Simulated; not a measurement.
# C₅H₆O: single points with varied inputs

How do the results and run time of C₅H₆O respond when the settings are drawn wide?

The runs use an electronic-structure code, Gaussian basis; the settings change from run to run.

## 1. The geometry

The geometry comes from an earlier relaxation with PBE0-D4 in a triple-zeta def2 set; it is a stationary point, not always the lowest conformer.

SMILES `Cc1ccco1`, 12 atoms, charge 0, spin multiplicity 1.

Atoms are counted from 1 here; the program's logs count them from 0.

Bond lengths: C1–C2 1.477 Å, C1–H7 1.094 Å, C1–H8 1.090 Å, C1–H9 1.094 Å, C2–C3 1.356 Å, C2–O6 1.356 Å, C3–C4 1.428 Å, C3–H10 1.078 Å, C4–C5 1.351 Å, C4–H11 1.078 Å, C5–O6 1.354 Å, C5–H12 1.077 Å. Angles: C2–C1–H7 111.3°, C2–C1–H8 109.8°, C2–C1–H9 111.3°, H7–C1–H8 108.4°, H7–C1–H9 107.6°, H8–C1–H9 108.4°, C1–C2–C3 133.5°, C1–C2–O6 116.9°, C3–C2–O6 109.6°, C2–C3–C4 106.6°, C2–C3–H10 126.0°, C4–C3–H10 127.4°, C3–C4–C5 105.9°, C3–C4–H11 127.6°, C5–C4–H11 126.5°, C4–C5–O6 110.4°, C4–C5–H12 133.5°, O6–C5–H12 116.1° and more.

Coordinates:

```
C    -0.4534   -0.4396    1.7984
C    -0.1013   -0.0969    0.4054
C     0.7797   -0.6110   -0.4884
C     0.6503    0.1646   -1.6800
C    -0.2991    1.0899   -1.4188
O    -0.7653    0.9440   -0.1562
H    -1.5093   -0.7101    1.8868
H     0.1468   -1.2855    2.1326
H    -0.2699    0.4011    2.4733
H     1.4429   -1.4442   -0.3179
H     1.1927    0.0462   -2.6044
H    -0.7370    1.8863   -1.9968
```

## 2. BLYP/def2-TZVPD

This run has multiplicity 3, a grid of angular degree 47, D3(BJ) with three-body dispersion, high accuracy.

in.yaml reads:

```yaml
crystal:
  periodic: [false, false, false]
  atoms:
    - {symbol: C, position_ang: [-0.453385, -0.439614, 1.798399]}
    - {symbol: C, position_ang: [-0.101263, -0.096947, 0.405415]}
    - {symbol: C, position_ang: [0.779675, -0.610974, -0.488426]}
    - {symbol: C, position_ang: [0.650347, 0.164595, -1.680038]}
    - {symbol: C, position_ang: [-0.299094, 1.089876, -1.418828]}
    - {symbol: O, position_ang: [-0.765320, 0.943995, -0.156172]}
    - {symbol: H, position_ang: [-1.509323, -0.710093, 1.886804]}
    - {symbol: H, position_ang: [0.146818, -1.285549, 2.132626]}
    - {symbol: H, position_ang: [-0.269896, 0.401101, 2.473267]}
    - {symbol: H, position_ang: [1.442871, -1.444177, -0.317910]}
    - {symbol: H, position_ang: [1.192671, 0.046240, -2.604401]}
    - {symbol: H, position_ang: [-0.737000, 1.886346, -1.996838]}
basis:
  gaussian: {orbitals: def2-TZVPD, final_grid: {core_spheres: 20, valence_spheres: 16, degree: 47}}
magnetization: {spin_polarized: true, initial_magnetization: 2}
hamiltonian: {xc: {name: BLYP}, dispersion: d3bjatm}
accuracy: high
output: {forces: true}
```

Launch:

```bash
$ dft run in.yaml --threads 2 --pin off --events-out ev --progress --plain --max-ram 22528MiB --backend cuda --devices 0, --max-vram 18GiB
```

The program printed:

```text
Functional definition: BLYP
  name "BLYP"
  cite "Becke, Phys. Rev. A 38, 3098 (1988) doi:10.1103/PhysRevA.38.3098"
  cite "Lee, Yang & Parr, Phys. Rev. B 37, 785 (1988) doi:10.1103/PhysRevB.37.785"
  parameter beta = 0.0042
  parameter a = 0.04918
  parameter b = 0.132
  parameter c = 0.2533
  parameter d = 0.349
  exchange = b88_x(beta = beta)
  correlation = lyp_c(a = a, b = b, c = c, d = d)
4601 factors; integrals over basis functions are off by at most 3.9e-9 eV
mean field evaluation 1: about -7309.5025 eV, gradient 5.8e1 eV
mean field evaluation 2: about -7276.0786 eV, gradient 9.7e1 eV
mean field evaluation 4: about -7324.5083 eV, gradient 1.3e1 eV
mean field evaluation 8: about -7325.2227 eV, gradient 1.6e-1 eV
mean field evaluation 16: about -7325.2195 eV, gradient 1.6e-3 eV
mean field evaluation 32: about -7322.5344 eV, gradient 1.2e1 eV
mean field -7325.21950803 eV, -269.1968517078 hartree, gradient 8.1e-8 eV, S^2 2.004706; 6 other end points of the search recorded, 0 dependent functions left out
the calculation of the forces begins
reference -7325.21957279 eV, -269.1968540878 hartree; 23, 21 occupied and 256, 258 virtual orbitals, 4601 factors
Total energy: -7325.74213645 eV, -269.2160579481 hartree
Atom 0 at    -0.453385    -0.439614     1.798399 Å, force     0.453169    -0.157755    -0.656652 eV/Å
Atom 1 at    -0.101263    -0.096947     0.405415 Å, force    -1.350460    -0.604062     4.005202 eV/Å
Atom 2 at     0.779675    -0.610974    -0.488426 Å, force     2.745814    -0.639375    -4.604990 eV/Å
Atom 3 at     0.650347     0.164595    -1.680038 Å, force     3.669641    -4.454239     0.647619 eV/Å
Atom 4 at    -0.299094     1.089876    -1.418828 Å, force    -2.377688     3.352934    -1.301354 eV/Å
Atom 5 at    -0.765320     0.943995    -0.156172 Å, force    -2.988579     2.460076     1.674889 eV/Å
Atom 6 at    -1.509323    -0.710093     1.886804 Å, force    -0.453951    -0.013804     0.122308 eV/Å
Atom 7 at     0.146818    -1.285549     2.132626 Å, force     0.096000    -0.158810     0.096514 eV/Å
Atom 8 at    -0.269896     0.401101     2.473267 Å, force    -0.051169     0.346894     0.312068 eV/Å
Atom 9 at     1.442871    -1.444177    -0.317910 Å, force     0.140483    -0.115120    -0.079782 eV/Å
Atom 10 at     1.192671     0.046240    -2.604401 Å, force     0.142010    -0.115044    -0.083186 eV/Å
Atom 11 at    -0.737000     1.886346    -1.996838 Å, force    -0.025268     0.098305    -0.132637 eV/Å
Dipole moment:     0.106756    -0.137885     0.034780 e Å
```

Run time: 17 s. Hardware: 1 × H100 (card shared with other runs) with 2 threads of AMD EPYC 7R13, shared host; peak host memory 1.3 GiB.

Largest force 5.807 eV/Å, dipole 0.85 D, ⟨S²⟩ 2.005.

## 3. BLYP/6-31++G**

Set apart from the defaults: multiplicity 3.

in.yaml, as its differences from that of step 2:

```diff
@@ -16,6 +16,4 @@
 basis:
-  gaussian: {orbitals: def2-TZVPD, final_grid: {core_spheres: 20, valence_spheres: 16, degree: 47}}
+  gaussian: {orbitals: "6-31++G**"}
 magnetization: {spin_polarized: true, initial_magnetization: 2}
-hamiltonian: {xc: {name: BLYP}, dispersion: d3bjatm}
-accuracy: high
-output: {forces: true}
+hamiltonian: {xc: {name: BLYP}}
```

Launch:

```bash
$ dft run in.yaml --threads 2 --pin off --events-out ev --progress --plain --max-ram 22528MiB --backend cpu
```

The program printed:

```text
Functional definition: BLYP
  name "BLYP"
  cite "Becke, Phys. Rev. A 38, 3098 (1988) doi:10.1103/PhysRevA.38.3098"
  cite "Lee, Yang & Parr, Phys. Rev. B 37, 785 (1988) doi:10.1103/PhysRevB.37.785"
  parameter beta = 0.0042
  parameter a = 0.04918
  parameter b = 0.132
  parameter c = 0.2533
  parameter d = 0.349
  exchange = b88_x(beta = beta)
  correlation = lyp_c(a = a, b = b, c = c, d = d)
1480 factors; their error is unknown
mean field evaluation 1: about -7305.7005 eV, gradient 5.8e1 eV
mean field evaluation 2: about -7267.0953 eV, gradient 1.0e2 eV
mean field evaluation 4: about -7320.6017 eV, gradient 2.0e1 eV
mean field evaluation 8: about -7322.7583 eV, gradient 1.7e-1 eV
mean field evaluation 16: about -7322.6620 eV, gradient 1.4e-3 eV
mean field evaluation 32: about -7320.3108 eV, gradient 1.2e1 eV
mean field evaluation 64: about -7321.3666 eV, gradient 3.1e0 eV
mean field -7322.66200608 eV, -269.1028652448 hartree, gradient 2.7e-5 eV, S^2 2.004294; 8 other end points of the search recorded, 0 dependent functions left out
reference -7322.66245988 eV, -269.1028819216 hartree; 23, 21 occupied and 127, 129 virtual orbitals, 1480 factors
Total energy: -7322.66245988 eV, -269.1028819216 hartree
```

It took 12 s on 2 threads of AMD EPYC 7R13, shared host.

⟨S²⟩ 2.004.

## 4. wB97/def2-TZVP

This run has relativity set to none.

in.yaml, as its differences from that of step 3:

```diff
@@ -16,4 +16,4 @@
 basis:
-  gaussian: {orbitals: "6-31++G**"}
-magnetization: {spin_polarized: true, initial_magnetization: 2}
-hamiltonian: {xc: {name: BLYP}}
+  gaussian: {orbitals: def2-TZVP}
+hamiltonian: {xc: {name: wB97}, pseudopotentials: {relativity: none}}
+output: {forces: true}
```

Same command.

The program printed:

```text
Functional definition: wB97
  name "wB97"
  cite "Chai & Head-Gordon, J. Chem. Phys. 128, 084106 (2008) doi:10.1063/1.2834918"
  cite "Becke, J. Chem. Phys. 107, 8554 (1997) doi:10.1063/1.475007"
  parameter omega = 0.4/bohr
  parameter cx1 = 1.13116
  parameter cx2 = -2.74915
  parameter cx3 = 12.0900
  parameter cx4 = -5.71642
  parameter css1 = -2.55352
  parameter css2 = 11.8926
  parameter css3 = -26.9452
  parameter css4 = 17.0927
  parameter cos1 = 3.99051
  parameter cos2 = -17.0066
  parameter cos3 = 1.07292
  parameter cos4 = 8.88211
  # The coefficients of nought are those of the uniform gas.
  exchange = spin_sum(e_x_unif_sr(omega)*poly(b97_u_x, 1, cx1, cx2, cx3, cx4)) + exact_x_lr(omega)
  correlation = spin_sum(e_c_pw_same_spin*poly(b97_u_same, 1, css1, css2, css3, css4))
      + integral(e_c_pw_opposite_spin*poly(b97_u_opposite, 1, cos1, cos2, cos3, cos4))
1315 factors; their error is unknown
413 factors; integrals over basis functions are off by at most 1.7e-5 eV
mean field evaluation 1: about -7326.6186 eV, gradient 4.2e1 eV
mean field evaluation 2: about -7329.1602 eV, gradient 2.7e1 eV
mean field evaluation 4: about -7330.5779 eV, gradient 1.8e0 eV
mean field evaluation 8: about -7330.5903 eV, gradient 1.5e-1 eV
mean field evaluation 16: about -7330.5441 eV, gradient 8.7e-4 eV
mean field -7330.54406603 eV, -269.3925256054 hartree, gradient 4.8e-5 eV, S^2 0.000000; 0 other end points of the search recorded, 0 dependent functions left out
the calculation of the forces begins
reference -7330.54405540 eV, -269.3925252146 hartree; 22, 22 occupied and 200, 200 virtual orbitals, 1315 factors
Total energy: -7330.54405540 eV, -269.3925252146 hartree
Atom 0 at    -0.453385    -0.439614     1.798399 Å, force    -0.109938    -0.053148     0.331406 eV/Å
Atom 1 at    -0.101263    -0.096947     0.405415 Å, force     0.198214    -0.082422    -0.266906 eV/Å
Atom 2 at     0.779675    -0.610974    -0.488426 Å, force    -0.053628    -0.071386     0.251704 eV/Å
Atom 3 at     0.650347     0.164595    -1.680038 Å, force    -0.089145     0.183886    -0.161468 eV/Å
Atom 4 at    -0.299094     1.089876    -1.418828 Å, force     0.141870    -0.064338    -0.178087 eV/Å
Atom 5 at    -0.765320     0.943995    -0.156172 Å, force    -0.157186     0.103020     0.139320 eV/Å
Atom 6 at    -1.509323    -0.710093     1.886804 Å, force     0.007112    -0.000982    -0.023576 eV/Å
Atom 7 at     0.146818    -1.285549     2.132626 Å, force     0.018999    -0.024390     0.005936 eV/Å
Atom 8 at    -0.269896     0.401101     2.473267 Å, force     0.012336     0.003526    -0.020597 eV/Å
Atom 9 at     1.442871    -1.444177    -0.317910 Å, force     0.040282    -0.058987     0.026711 eV/Å
Atom 10 at     1.192671     0.046240    -2.604401 Å, force     0.029078    -0.000066    -0.061430 eV/Å
Atom 11 at    -0.737000     1.886346    -1.996838 Å, force    -0.037995     0.065287    -0.043014 eV/Å
Dipole moment:     0.055001    -0.090395     0.054437 e Å
```

Run time: 8.5 s. Hardware: 2 threads of AMD EPYC 7R13, shared host.

Largest force 0.353 eV/Å, dipole 0.57 D.

## 5. B2PLYP/ANO-RCC-VTZP

This run has charge +1, multiplicity 2.

in.yaml, as its differences from that of step 4:

```diff
@@ -16,4 +16,6 @@
 basis:
-  gaussian: {orbitals: def2-TZVP}
-hamiltonian: {xc: {name: wB97}, pseudopotentials: {relativity: none}}
+  gaussian: {orbitals: ANO-RCC-VTZP}
+total_charge: 1
+magnetization: {spin_polarized: true, initial_magnetization: 1}
+hamiltonian: {xc: {name: B2PLYP}}
 output: {forces: true}
```

The command is unchanged.

The program printed:

```text
Functional definition: B2PLYP
  name "B2PLYP"
  cite "Grimme, J. Chem. Phys. 124, 034108 (2006) doi:10.1063/1.2148954"
  cite "Becke, Phys. Rev. A 38, 3098 (1988) doi:10.1103/PhysRevA.38.3098"
  cite "Lee, Yang & Parr, Phys. Rev. B 37, 785 (1988) doi:10.1103/PhysRevB.37.785"
  parameter a = 0.53
  parameter c = 0.27
  exchange = (1 - a)*b88_x + a*exact_x
  correlation = (1 - c)*lyp_c + c*(mp2_os + mp2_ss)
1525 factors; integrals over basis functions are off by at most 1.1e-3 eV
mean field evaluation 1: about -7304.6019 eV, gradient 4.3e1 eV
mean field evaluation 2: about -7304.7229 eV, gradient 4.3e1 eV
mean field evaluation 4: about -7312.2920 eV, gradient 6.8e0 eV
mean field evaluation 8: about -7312.4710 eV, gradient 5.8e-1 eV
mean field evaluation 16: about -7312.4759 eV, gradient 7.8e-3 eV
mean field -7312.47592545 eV, -268.7285336859 hartree, gradient 4.8e-6 eV, S^2 0.772127; 0 other end points of the search recorded, 0 dependent functions left out
6 core orbitals not correlated: weight in the atoms' cores, before any rotation towards them, 1.000 or more for the frozen orbitals, at most 0.000 for the correlated occupied ones
reference -7312.47609871 eV, -268.7285400532 hartree; 16, 15 occupied and 242, 243 virtual orbitals, 1525 factors
second order -32.77637242 eV of doubles, -0.00000000 eV of singles
the calculation of the forces begins
mean field evaluation 32: about -7312.4759 eV, gradient 4.8e-6 eV
Total energy: -7321.32571926 eV, -269.0537576100 hartree
Relativity: scalar
Atom 0 at    -0.453385    -0.439614     1.798399 Å, force     0.423489    -0.357151    -0.213124 eV/Å
Atom 1 at    -0.101263    -0.096947     0.405415 Å, force    -1.814837     0.942805     2.055083 eV/Å
Atom 2 at     0.779675    -0.610974    -0.488426 Å, force     1.639302    -0.275517    -2.947418 eV/Å
Atom 3 at     0.650347     0.164595    -1.680038 Å, force     1.866093    -2.395114     0.573829 eV/Å
Atom 4 at    -0.299094     1.089876    -1.418828 Å, force    -1.463017     1.190144     0.848999 eV/Å
Atom 5 at    -0.765320     0.943995    -0.156172 Å, force    -0.443468     0.500868    -0.006672 eV/Å
Atom 6 at    -1.509323    -0.710093     1.886804 Å, force     0.000105     0.154101    -0.130412 eV/Å
Atom 7 at     0.146818    -1.285549     2.132626 Å, force    -0.063818     0.098199    -0.053004 eV/Å
Atom 8 at    -0.269896     0.401101     2.473267 Å, force    -0.076045     0.086155    -0.165692 eV/Å
Atom 9 at     1.442871    -1.444177    -0.317910 Å, force    -0.046712     0.080878    -0.053784 eV/Å
Atom 10 at     1.192671     0.046240    -2.604401 Å, force    -0.028274    -0.018288     0.094403 eV/Å
Atom 11 at    -0.737000     1.886346    -1.996838 Å, force     0.007182    -0.007081    -0.002208 eV/Å
Dipole moment:     0.171442    -0.089993    -0.193049 e Å
```

It took 76 s on 2 threads of AMD EPYC 7R13, shared host; peak memory 1.6 GiB.

Largest force 3.384 eV/Å, ⟨S²⟩ 0.772.

## 6. B3LYP5/pcseg-2

This run has high accuracy, the search for lower states set to light.

in.yaml, as its differences from that of step 5:

```diff
@@ -16,6 +16,5 @@
 basis:
-  gaussian: {orbitals: ANO-RCC-VTZP}
-total_charge: 1
-magnetization: {spin_polarized: true, initial_magnetization: 1}
-hamiltonian: {xc: {name: B2PLYP}}
-output: {forces: true}
+  gaussian: {orbitals: pcseg-2}
+hamiltonian: {xc: {name: B3LYP5}}
+accuracy: high
+scf: {lower_state_search: light}
```

Same command.

The program printed:

```text
Functional definition: B3LYP5
  name "B3LYP5"
  cite "Stephens, Devlin, Chabalowski & Frisch, J. Phys. Chem. 98, 11623 (1994) doi:10.1021/j100096a001"
  cite "Becke, Phys. Rev. A 38, 3098 (1988) doi:10.1103/PhysRevA.38.3098"
  cite "Lee, Yang & Parr, Phys. Rev. B 37, 785 (1988) doi:10.1103/PhysRevB.37.785"
  cite "Vosko, Wilk & Nusair, Can. J. Phys. 58, 1200 (1980) doi:10.1139/p80-159"
  parameter a0 = 0.2
  parameter ax = 0.72
  parameter ac = 0.81
  exchange = (1 - a0 - ax)*slater_x + ax*b88_x + a0*exact_x
  correlation = (1 - ac)*vwn5_c + ac*lyp_c
4870 factors; integrals over basis functions are off by at most 2.4e-8 eV
mean field evaluation 1: about -7315.8932 eV, gradient 7.1e1 eV
mean field evaluation 2: about -7310.5141 eV, gradient 8.2e1 eV
mean field evaluation 4: about -7327.4299 eV, gradient 8.0e0 eV
mean field evaluation 8: about -7327.7837 eV, gradient 1.0e0 eV
mean field evaluation 16: about -7327.7856 eV, gradient 2.1e-4 eV
mean field -7327.78558635 eV, -269.2911533470 hartree, gradient 2.5e-8 eV, S^2 0.000000; 0 other end points of the search recorded, 0 dependent functions left out
reference -7327.78563420 eV, -269.2911551053 hartree; 22, 22 occupied and 242, 242 virtual orbitals, 4870 factors
Total energy: -7327.78563420 eV, -269.2911551053 hartree
```

Run time: 23 s. Hardware: 2 threads of AMD EPYC 7R13, shared host; peak memory 2.2 GiB.

## 7. CCSD/6-31++G**

This run has charge -1, multiplicity 2, high accuracy.

in.yaml, as its differences from that of step 6:

```diff
@@ -16,5 +16,7 @@
 basis:
-  gaussian: {orbitals: pcseg-2}
-hamiltonian: {xc: {name: B3LYP5}}
+  gaussian: {orbitals: "6-31++G**"}
+total_charge: -1
+magnetization: {spin_polarized: true, initial_magnetization: 1}
+hamiltonian: {xc: {name: HF}}
+correlation: {method: ccsd}
 accuracy: high
-scf: {lower_state_search: light}
```

Launch:

```bash
$ dft run in.yaml --threads 2 --pin off --events-out ev --progress --plain --max-ram 22528MiB --backend cuda --devices 0, --max-vram 18GiB
```

The program printed:

```text
Functional definition: HF
  name "HF"
  cite "Fock, Z. Phys. 61, 126 (1930) doi:10.1007/BF01340294"
  parent pbe
  exchange = exact_x
  correlation = 0
3253 factors; integrals over basis functions are off by at most 3.5e-9 eV
mean field evaluation 1: about -7278.8531 eV, gradient 2.5e1 eV
mean field evaluation 2: about -7279.0046 eV, gradient 2.5e1 eV
mean field evaluation 4: about -7282.8456 eV, gradient 4.5e0 eV
mean field evaluation 8: about -7282.9949 eV, gradient 2.0e-1 eV
mean field evaluation 16: about -7283.0084 eV, gradient 2.7e-1 eV
mean field evaluation 32: about -7283.0123 eV, gradient 1.3e-2 eV
mean field evaluation 64: about -7283.0125 eV, gradient 2.5e-5 eV
mean field evaluation 96: about -7283.0124 eV, gradient 3.5e-3 eV
mean field evaluation 128: about -7281.7962 eV, gradient 2.7e0 eV
mean field evaluation 160: about -7283.0115 eV, gradient 2.9e-2 eV
mean field evaluation 192: about -7282.2904 eV, gradient 1.0e0 eV
mean field evaluation 224: about -7283.0114 eV, gradient 5.3e-2 eV
mean field evaluation 256: about -7282.7311 eV, gradient 1.0e-1 eV
mean field evaluation 288: about -7282.7351 eV, gradient 1.8e-3 eV
mean field evaluation 320: about -7282.1459 eV, gradient 1.5e-1 eV
mean field evaluation 352: about -7281.8992 eV, gradient 6.2e-1 eV
mean field evaluation 384: about -7281.1447 eV, gradient 1.1e0 eV
mean field evaluation 416: about -7279.0535 eV, gradient 2.8e-3 eV
mean field evaluation 448: about -7279.0228 eV, gradient 1.4e-2 eV
mean field evaluation 480: about -7282.6971 eV, gradient 1.4e0 eV
mean field evaluation 512: about -7282.5935 eV, gradient 1.7e-1 eV
mean field evaluation 544: about -7282.1326 eV, gradient 2.9e-1 eV
mean field evaluation 576: about -7282.0554 eV, gradient 1.3e-1 eV
mean field evaluation 608: about -7281.9397 eV, gradient 4.4e-1 eV
mean field -7283.01251989 eV, -267.6457735027 hartree, gradient 2.9e-8 eV, S^2 0.760099; 19 other end points of the search recorded, 0 dependent functions left out
determinant -7283.01251989 eV, -267.6457735027 hartree, with singles and doubles -7307.63289651 eV, -268.5505556552 hartree
determinant -7282.73507210 eV, -267.6355774847 hartree, with singles and doubles -7307.33001567 eV, -268.5394249895 hartree
determinant -7282.55952498 eV, -267.6291262469 hartree, with singles and doubles -7307.14320590 eV, -268.5325598573 hartree
determinant -7282.15811785 eV, -267.6143748069 hartree, with singles and doubles -7306.71609672 eV, -268.5168638845 hartree
determinant -7282.05394759 eV, -267.6105466205 hartree, with singles and doubles -7306.62303100 eV, -268.5134437822 hartree
determinant -7281.82125544 eV, -267.6019953417 hartree, with singles and doubles -7306.33475642 eV, -268.5028498868 hartree
determinant -7281.15395653 eV, -267.5774725591 hartree, with singles and doubles -7305.89714953 eV, -268.4867681303 hartree
determinant -7283.01251989 eV, -267.6457735027 hartree, with singles and doubles -7307.63463331 eV, -268.5506194815 hartree
determinant -7282.73507210 eV, -267.6355774847 hartree, with singles and doubles -7307.32807462 eV, -268.5393536576 hartree
determinant -7282.55952498 eV, -267.6291262469 hartree, with singles and doubles -7307.14073387 eV, -268.5324690117 hartree
6 core orbitals not correlated: weight in the atoms' cores, before any rotation towards them, 1.000 or more for the frozen orbitals, at most 0.000 for the correlated occupied ones
reference -7283.01251989 eV, -267.6457735027 hartree; 17, 16 occupied and 127, 128 virtual orbitals, 3253 factors
second order -23.63565363 eV of doubles, -0.00000000 eV of singles
cycle   1  -24.62210796 eV  change    5.5e-6 eV  update   2.0e-6
cycle   2  -24.62210917 eV  change   -1.2e-6 eV  update   1.3e-6
cycle   3  -24.62210960 eV  change   -4.2e-7 eV  update   7.6e-7
cycle   4  -24.62210963 eV  change   -3.5e-8 eV  update   2.4e-7
cycle   5  -24.62210980 eV  change   -1.7e-7 eV  update   1.3e-7
cycle   6  -24.62212627 eV  change   -1.6e-5 eV  update   5.9e-7
cycle   7  -24.62212781 eV  change   -1.5e-6 eV  update   1.9e-7
cycle   8  -24.62212874 eV  change   -9.3e-7 eV  update   7.6e-8
cycle   9  -24.62212878 eV  change   -4.7e-8 eV  update   3.7e-8
cycle  10  -24.62212873 eV  change    4.9e-8 eV  update   2.2e-8
cycle  11  -24.62212873 eV  change   7.3e-10 eV  update   1.5e-8
cycle  12  -24.62212874 eV  change   -1.0e-8 eV  update   1.0e-8
cycle  13  -24.62212874 eV  change    1.8e-9 eV  update   6.6e-9
cycle  14  -24.62212874 eV  change    2.5e-9 eV  update   4.2e-9
cycle  15  -24.62212874 eV  change   -1.7e-9 eV  update   2.0e-9
Total energy: -7307.63464863 eV, -268.5506200445 hartree
```

It took 60 s on 1 × H100 (card shared with other runs) with 2 threads of AMD EPYC 7R13, shared host; peak host memory 1.6 GiB.

⟨S²⟩ 0.760, T1 0.023.

[end of part 1 of 2]
